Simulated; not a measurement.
# AlHCl+ (triplet): wave-function methods side by side, 6-31G, part 2 of 2

Gaussian basis; 6-31G, core rule «outside noble gas», up to 10 orbitals frozen.

**12. CASSCF and MRCISD+Q(relaxed), 10 electrons in 9 orbitals**

File in.yaml:

```yaml
crystal:
  periodic: [false, false, false]
  atoms:
    - {symbol: Al, position_ang: [0.000000, -0.050236, 1.239922]}
    - {symbol: Cl, position_ang: [0.000000, -0.006816, -0.956330]}
    - {symbol: H, position_ang: [0.000000, 1.584516, 0.446218]}
basis:
  gaussian: {orbitals: 6-31G}
total_charge: 1
magnetization: {spin_polarized: false, initial_magnetization: 2}
correlation: {method: fic_mrcisd_q_relaxed, electrons: outside_noble_gas, active_space: {window: {electrons: 10, orbitals: 9}, shells: [{species: Al, l: s, shell: 3}, {species: Al, l: p, shell: 3}, {species: Cl, l: s, shell: 3}, {species: Cl, l: p, shell: 3}, {species: H, l: s, shell: 1}]}}
```

Command:

```bash
$ dft run in.yaml --threads 1 --pin off --events-out ev --progress --plain --max-ram 4096MiB --backend cpu
```

The log of the run, cut to the lines that bear on the results:

```text
Functional definition: HF
  name "HF"
  cite "Fock, Z. Phys. 61, 126 (1930) doi:10.1007/BF01340294"
  parent pbe
[...]
559 factors; integrals over basis functions are off by at most 1.1e-7 eV
[...]
mean field -19090.76742433 eV, -701.5727626573 hartree, gradient 8.7e-6 eV, S^2 2.000000; 5 other end points of the search recorded, 0 dependent functions left out
reference -19090.76742433 eV, -701.5727626573 hartree; 16, 14 occupied and 12, 14 virtual orbitals, 559 factors
state -19092.12980908 eV, -701.6228293733 hartree
contracted CI cycle   1: correlation 0.00000000 eV, 0.0000000000 hartree, residual 6.87e0 eV
contracted CI cycle   2: correlation -0.88949253 eV, -0.0326882475 hartree, residual 1.55e0 eV
contracted CI cycle   3: correlation -0.94087802 eV, -0.0345766297 hartree, residual 6.23e-1 eV
contracted CI cycle   4: correlation -0.95102393 eV, -0.0349494848 hartree, residual 2.99e-1 eV
contracted CI cycle   5: correlation -0.95340878 eV, -0.0350371263 hartree, residual 1.82e-1 eV
contracted CI cycle   6: correlation -0.95415797 eV, -0.0350646587 hartree, residual 9.37e-2 eV
contracted CI cycle   7: correlation -0.95435704 eV, -0.0350719741 hartree, residual 4.52e-2 eV
contracted CI cycle   8: correlation -0.95440372 eV, -0.0350736899 hartree, residual 2.16e-2 eV
contracted CI cycle   9: correlation -0.95441584 eV, -0.0350741352 hartree, residual 1.31e-2 eV
contracted CI cycle  10: correlation -0.95442025 eV, -0.0350742973 hartree, residual 7.77e-3 eV
contracted CI cycle  11: correlation -0.95442184 eV, -0.0350743557 hartree, residual 4.03e-3 eV
contracted CI cycle  12: correlation -0.95442230 eV, -0.0350743726 hartree, residual 2.29e-3 eV
contracted CI cycle  13: correlation -0.95442245 eV, -0.0350743780 hartree, residual 1.30e-3 eV
state -19092.12980908 eV, -701.6228293733 hartree; corrected -19093.10668721 eV, -701.6587289823 hartree
Total energy: -19093.10668721 eV, -701.6587289823 hartree
Checks for a lower state left out: starts, orbital_swaps
```

Run time: 5.5 s. Hardware: 1 thread of AMD EPYC 7R13, shared host; peak memory 0.35 GiB.

From the report: 8,036 determinants; active occupations 2.00, 1.98, 1.98, 1.95, 1.02, 1.00, 0.03, 0.03, 0.02.

**13. CASSCF and NEVPT2, 10 electrons in 9 orbitals**

File in.yaml:

```yaml
crystal:
  periodic: [false, false, false]
  atoms:
    - {symbol: Al, position_ang: [0.000000, -0.050236, 1.239922]}
    - {symbol: Cl, position_ang: [0.000000, -0.006816, -0.956330]}
    - {symbol: H, position_ang: [0.000000, 1.584516, 0.446218]}
basis:
  gaussian: {orbitals: 6-31G}
total_charge: 1
magnetization: {spin_polarized: false, initial_magnetization: 2}
correlation: {method: sc_nevpt2, electrons: outside_noble_gas, active_space: {window: {electrons: 10, orbitals: 9}, shells: [{species: Al, l: s, shell: 3}, {species: Al, l: p, shell: 3}, {species: Cl, l: s, shell: 3}, {species: Cl, l: p, shell: 3}, {species: H, l: s, shell: 1}]}}
```

Same command.

The log of the run:

```text
Functional definition: HF
  name "HF"
  cite "Fock, Z. Phys. 61, 126 (1930) doi:10.1007/BF01340294"
  parent pbe
  exchange = exact_x
  correlation = 0
559 factors; integrals over basis functions are off by at most 1.1e-7 eV
mean field evaluation 1: about -19088.1296 eV, gradient 2.2e1 eV
mean field evaluation 2: about -19088.1362 eV, gradient 2.2e1 eV
mean field evaluation 4: about -19090.7227 eV, gradient 1.4e0 eV
mean field evaluation 8: about -19090.7674 eV, gradient 1.9e-3 eV
mean field evaluation 16: about -19088.9780 eV, gradient 9.2e0 eV
mean field evaluation 32: about -19090.7154 eV, gradient 9.2e-1 eV
mean field -19090.76742433 eV, -701.5727626573 hartree, gradient 8.7e-6 eV, S^2 2.000000; 5 other end points of the search recorded, 0 dependent functions left out
reference -19090.76742433 eV, -701.5727626573 hartree; 16, 14 occupied and 12, 14 virtual orbitals, 559 factors
state -19092.12980908 eV, -701.6228293733 hartree
state -19092.12980908 eV, -701.6228293733 hartree; corrected -19092.85361305 eV, -701.6494286786 hartree
Total energy: -19092.85361305 eV, -701.6494286786 hartree
Checks for a lower state left out: starts, orbital_swaps
```

Run time: 2.6 s. Hardware: 1 thread of AMD EPYC 7R13, shared host.

From the report: 8,036 determinants; active occupations 2.00, 1.98, 1.98, 1.95, 1.02, 1.00, 0.03, 0.03, 0.02.

**14. Full CI**

File in.yaml:

```yaml
crystal:
  periodic: [false, false, false]
  atoms:
    - {symbol: Al, position_ang: [0.000000, -0.050236, 1.239922]}
    - {symbol: Cl, position_ang: [0.000000, -0.006816, -0.956330]}
    - {symbol: H, position_ang: [0.000000, 1.584516, 0.446218]}
basis:
  gaussian: {orbitals: 6-31G}
total_charge: 1
magnetization: {spin_polarized: false, initial_magnetization: 2}
correlation: {method: fci, electrons: outside_noble_gas}
```

Command:

```bash
$ dft run in.yaml --threads 2 --pin off --events-out ev --progress --plain --max-ram 24576MiB --backend cuda --devices 0, --max-vram 18GiB
```

The log of the run, cut to the lines that bear on the results:

```text
Functional definition: HF
  name "HF"
  cite "Fock, Z. Phys. 61, 126 (1930) doi:10.1007/BF01340294"
  parent pbe
[...]
559 factors; integrals over basis functions are off by at most 1.1e-7 eV
[...]
mean field -19090.76742433 eV, -701.5727626573 hartree, gradient 8.7e-6 eV, S^2 2.000000; 5 other end points of the search recorded, 0 dependent functions left out
[...]
10 core orbitals not correlated: weight in the atoms' cores, before any rotation towards them, 1.000 or more for the frozen orbitals, at most 0.000 for the correlated occupied ones
reference -19090.76742433 eV, -701.5727626573 hartree; 6, 4 occupied and 12, 14 virtual orbitals, 559 factors
state -19093.10595389 eV, -701.6587020332 hartree
Total energy: -19093.10595389 eV, -701.6587020332 hartree
```

Run time: 18 s. Hardware: 1 × H100 (card shared with other runs) with 2 threads of AMD EPYC 7R13, shared host; peak host memory 0.78 GiB.

From the report: 36,719,424 determinants, symmetry A'.

**15. Natural occupations**

Natural occupations of the FCI state about the gap (report; correlated orbitals 1 to 10): 1.992, 1.976, 1.968, 1.941, 1.016, 0.993, 0.029, 0.028, 0.026, 0.009. The count of effectively unpaired electrons, Σ n²(2 − n)², is 2.03; a single determinant of this spin has 2.

**16. All levels against the top one**

The yardstick is full CI for this spin, exact in this basis with these frozen cores. Rows without a time come out of other runs: HF, MP2 and CCSD of CCSD(T), CCSDT of CCSDT(Q), CASSCF and MRCISD of the multireference runs. The times of RCCSD(T), UCCSD(T) include forces.

Differences are taken before rounding.

```
                   method  energy from the lowest RHF (meV)  from FCI (meV)        time
                      RHF                               0.0         +2338.7            
                      UHF                            -205.2         +2133.6            
                     RMP2                           -1845.3          +493.4            
                     UMP2                           -1816.5          +522.3            
                     CISD                           -2191.1          +147.7      0.61 s
                    RCCSD                           -2253.9           +84.8            
                    UCCSD                           -2261.0           +77.8            
                 RCCSD(T)                           -2319.1           +19.6       1.3 s
                 UCCSD(T)                           -2318.3           +20.4       1.3 s
                  BCCD(T)                           -2316.3           +22.5       1.1 s
                   RCCSDT                           -2339.4            -0.6            
                   UCCSDT                           -2340.1            -1.4            
                RCCSDT(Q)                           -2338.6            +0.2       3.9 s
                UCCSDT(Q)                           -2341.0            -2.3       3.6 s
                  RCCSDTQ                           -2339.3            -0.6  28 s (GPU)
                  UCCSDTQ                           -2339.8            -1.0  34 s (GPU)
           CASSCF valence                           -1362.6          +976.1            
           NEVPT2 valence                           -2086.4          +252.3       2.6 s
           MRCISD valence                           -2294.1           +44.7            
         MRCISD+Q valence                           -2314.4           +24.4       4.1 s
MRCISD+Q(relaxed) valence                           -2339.5            -0.7       5.5 s
                      FCI                           -2338.7               0  18 s (GPU)
```

Some runs used a GPU and others CPU threads alone; cost is compared among the CPU runs only.

Among the levels timed on like hardware, those that no quicker one beats, quickest first: CISD (0.61 s, +147.7 meV); BCCD(T) (1.1 s, +22.5 meV); UCCSD(T) (1.3 s, +20.4 meV); RCCSD(T) (1.3 s, +19.6 meV); UCCSDT(Q) (3.6 s, -2.3 meV); RCCSDT(Q) (3.9 s, +0.2 meV).

**17. Outcome**

This closing draws on all 2 parts.

```
                          quantity                                                                                                                             value
          FCI below the RHF energy                                                                                                                        -2.3387 eV
                     RMP2 from FCI                                                                                                                        +493.4 meV
                     UMP2 from FCI                                                                                                                        +522.3 meV
                    RCCSD from FCI                                                                                                                         +84.8 meV
                 RCCSD(T) from FCI                                                                                                                         +19.6 meV
                 UCCSD(T) from FCI                                                                                                                         +20.4 meV
                RCCSDT(Q) from FCI                                                                                                                          +0.2 meV
                UCCSDT(Q) from FCI                                                                                                                          -2.3 meV
           NEVPT2 valence from FCI                                                                                                                        +252.3 meV
         MRCISD+Q valence from FCI                                                                                                                         +24.4 meV
MRCISD+Q(relaxed) valence from FCI                                                                                                                          -0.7 meV
 levels within 1 kcal/mol (43 meV)  RCCSD(T), UCCSD(T), BCCD(T), RCCSDT, UCCSDT, RCCSDT(Q), UCCSDT(Q), RCCSDTQ, UCCSDTQ, MRCISD+Q valence, MRCISD+Q(relaxed) valence
                     T1 diagnostic                                                                                                                             0.030
    effectively unpaired electrons                                                                                                                              2.03
```

In words: RCCSD(T) lands +19.6 meV from the yardstick (0.8 % of the correlation energy). UCCSDT(Q) falls below full CI: unrestricted runs freeze a spin-polarised core, another one than full CI's, and coupled cluster isn't variational. One determinant dominates. Of the multireference levels listed MRCISD+Q(relaxed) valence comes nearest in total energy (-0.7 meV), which doesn't show that its space is the better one. These misses are within one basis, not against nature; the frozen cores of restricted and unrestricted runs differ, which can shift their rows.

For cost: RCCSDT(Q) gets within 0.2 meV in 3.9 s; the quickest level in the cost chart, CISD, takes 0.61 s and misses by 147.7 meV.
